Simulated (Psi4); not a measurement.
**HF/3-21G run of SiS (SMILES [Si-]#[S+])**

Aim: the vertical ionisation energy of SiS at HF/3-21G, from 2 runs. 

The calculation is run with Psi4 1.11.

1 further run of the same task is left out (it didn't finish).

**Experimental background.**

From NIST CCCBDB, for the gas: dipole moment 1.73 D.

The runs below are set against these values where they give the same quantity.

### Step 1. The system as given

SiS: 2 atoms, total charge 0, spin state singlet. As SMILES, `[Si-]#[S+]`. The bond length is the measured one.

Bond lengths: Si1–S2 1.929 Å.

### Step 2. A single-point energy at HF/3-21G

The input, run.py:

```python
import psi4

psi4.set_memory(1600000000)
psi4.set_num_threads(1)
psi4.core.set_output_file('ssi.out', False)

m = psi4.geometry("""
0 1
Si     0.000000     0.000000     0.000000
S      0.000000     0.000000     1.929321
units angstrom
symmetry c1
""")

psi4.set_options({
    'puream': True,
    'e_convergence': 1e-09,
    'd_convergence': 1e-08,
    'scf_type': 'pk',
})

result, w = psi4.energy("scf/3-21G", return_wfn=True)
psi4.oeprop(w, "WIBERG_LOWDIN_INDICES", "LOWDIN_CHARGES", "QUADRUPOLE")
print('E =', round(result, 9))
for k, v in sorted(psi4.core.scalar_variables().items()):
    print(f'{k:45s} {v:18.10f}')
```

Command:

```sh
$ python run.py
```

ssi.out:

```text
[...]
  Running in c1 symmetry.
[...]
  Nuclear repulsion =   61.439073741528752
[...]
  Multiplicity = 1
[...]
  Nalpha       = 15
  Nbeta        = 15
[...]
    Number of basis functions: 26
[...]
   @RHF iter   1:  -682.94212149631323   -4.68073e-01   8.32145e-03 ADIIS/DIIS
[...]
   @RHF iter  10:  -682.97846471945331    1.13687e-13   1.11524e-09 DIIS
[...]
    Orbital Energies [Eh]
    ---------------------
    Doubly Occupied:
       1A    -91.305028     2A    -68.362813     3A     -8.907161
       4A     -6.581645     5A     -6.577743     6A     -6.577743
       7A     -6.173200     8A     -4.264995     9A     -4.262037
      10A     -4.262037    11A     -0.980878    12A     -0.580742
      13A     -0.398766    14A     -0.398766    15A     -0.389669
[...]
  @RHF Final Energy:  -682.97846471945331
   => Energetics <=
    Nuclear Repulsion Energy =             61.4390737415287518
    One-Electron Energy =               -1068.7886313252979562
    Two-Electron Energy =                 324.3710928643157558
    Total Energy =                       -682.9784647194534273
[...]
 Multipole Moments:
 ------------------------------------------------------------------------------------
     Multipole            Electronic (a.u.)      Nuclear  (a.u.)        Total (a.u.)
 ------------------------------------------------------------------------------------
 L = 1.  Multiply by 2.5417464519 to convert [e a0] to [Debye]
 Dipole X            :          0.0000000            0.0000000            0.0000000
 Dipole Y            :         -0.0000000            0.0000000           -0.0000000
 Dipole Z            :         -1.1568374            0.0013275           -1.1555099
 Magnitude           :                                                    1.1555099
 L = 2.  Multiply by 1.3450342976 to convert [e a0^2] to [Debye ang]
 Quadrupole XX       :        -19.2733284            0.0000000          -19.2733284
 Quadrupole XY       :          0.0000000            0.0000000            0.0000000
[...]
```

On the terminal:

```text
E = -682.978464719
CURRENT ENERGY                                   -682.9784647195
CURRENT REFERENCE ENERGY                         -682.9784647195
DD SOLVATION ENERGY                                 0.0000000000
HF KINETIC ENERGY                                 682.6186553220
HF POTENTIAL ENERGY                             -1365.5971200414
HF TOTAL ENERGY                                  -682.9784647195
HF VIRIAL RATIO                                     2.0005271016
NUCLEAR REPULSION ENERGY                           61.4390737415
ONE-ELECTRON ENERGY                             -1068.7886313253
PCM POLARIZATION ENERGY                             0.0000000000
PE ENERGY                                           0.0000000000
SCF ITERATION ENERGY                             -682.9784647195
SCF ITERATIONS                                     10.0000000000
SCF TOTAL ENERGY                                 -682.9784647195
TWO-ELECTRON ENERGY                               324.3710928643
```

Wall time 2.2 s (1 thread of Intel Xeon Platinum 8259CL at 2.50GHz (Skylake/Cascade Lake), shared host); peak memory 0.17 GiB.

### Step 3. The doublet cation, same level

The input, input.dat:

```
memory 1600 mb

molecule m {
  1 2
  Si     0.00000000     0.00000000     0.00000000
  S      0.00000000     0.00000000     3.64588830
  units bohr
  symmetry c1
  no_reorient
  no_com
}

set {
  basis 3-21G
  reference uhf
  puream true
  e_convergence 1e-09
  d_convergence 1e-08
  scf_type pk
  maxiter 100
}

e_tot, wfn = energy('hf', return_wfn=True)
```

Command:

```sh
$ psi4 -n 1 input.dat output.dat
```

output.dat, shortened:

```text
[...]
  Running in c1 symmetry.
[...]
  Nuclear repulsion =   61.439073709416711
[...]
  Multiplicity = 2
[...]
  Nalpha       = 15
  Nbeta        = 14
[...]
    Number of basis functions: 26
[...]
   @UHF iter   1:  -682.51380728989864   -3.97591e-02   1.17590e-02 DIIS/ADIIS
[...]
   @UHF iter  17:  -682.61651604309657   -3.41061e-13   5.20763e-09 DIIS
[...]
   @S^2 Observed:                7.800568856E-01
[...]
    Orbital Energies [Eh]
    ---------------------
    Alpha Occupied:
       1A    -91.604055     2A    -68.689435     3A     -9.203181
       4A     -6.887926     5A     -6.870346     6A     -6.870346
       7A     -6.494588     8A     -4.594062     9A     -4.581170
      10A     -4.581170    11A     -1.267525    12A     -0.887402
      13A     -0.717365    14A     -0.660018    15A     -0.660018
    Alpha Virtual:
      16A     -0.245573    17A     -0.245573    18A     -0.080751
      19A      0.140845    20A      0.214031    21A      0.229417
      22A      0.229417    23A      0.445291    24A      0.507452
      25A      0.507452    26A      0.595645
[...]
  @UHF Final Energy:  -682.61651604309657
   => Energetics <=
    Nuclear Repulsion Energy =             61.4390737094167108
    One-Electron Energy =               -1059.9233654756369560
    Two-Electron Energy =                 315.8677757231237138
    Total Energy =                       -682.6165160430965670
  UHF NO Occupations:
  HONO-2 :   13  A 1.9991912
  HONO-1 :   14  A 1.9866126
[...]
 Multipole Moments:
 ------------------------------------------------------------------------------------
     Multipole            Electronic (a.u.)      Nuclear  (a.u.)        Total (a.u.)
 ------------------------------------------------------------------------------------
 L = 1.  Multiply by 2.5417464519 to convert [e a0] to [Debye]
 Dipole X            :         -0.0000000            0.0000000           -0.0000000
 Dipole Y            :         -0.0000000            0.0000000           -0.0000000
 Dipole Z            :        -58.3531661           58.3342128           -0.0189533
 Magnitude           :                                                    0.0189533
[...]
```

It took 2.6 s on 1 thread of Intel Xeon Platinum 8259CL at 2.50GHz (Skylake/Cascade Lake), shared host; peak memory 0.17 GiB.

### Step 4. Results

At HF/3-21G:

| quantity | value |
| --- | --- |
| singlet SiS: total energy | -682.97846 Eh |
| singlet SiS: dipole moment | 2.94 D |
| singlet SiS: HOMO energy | -10.60 eV |
| singlet SiS: LUMO energy | 0.40 eV |
| singlet SiS: HOMO–LUMO gap | 11.01 eV |
| doublet cation: total energy | -682.61652 Eh |
| doublet cation: HOMO energy (highest over α and β) | -17.78 eV |
| doublet cation: LUMO energy (lowest over α and β) | -9.12 eV |
| doublet cation: ⟨S²⟩ | 0.780 |
| vertical ionisation energy (to the doublet cation) | 9.849 eV |

The vertical ionisation energy comes to 9.85 eV (950 kJ/mol). −ε(HOMO) before ionisation, 10.60 eV, is 0.75 eV above this ionisation energy. At HF/3-21G: The measured dipole moment is 1.73 D (NIST CCCBDB); the computed value is 1.21 D (70 %) too high.
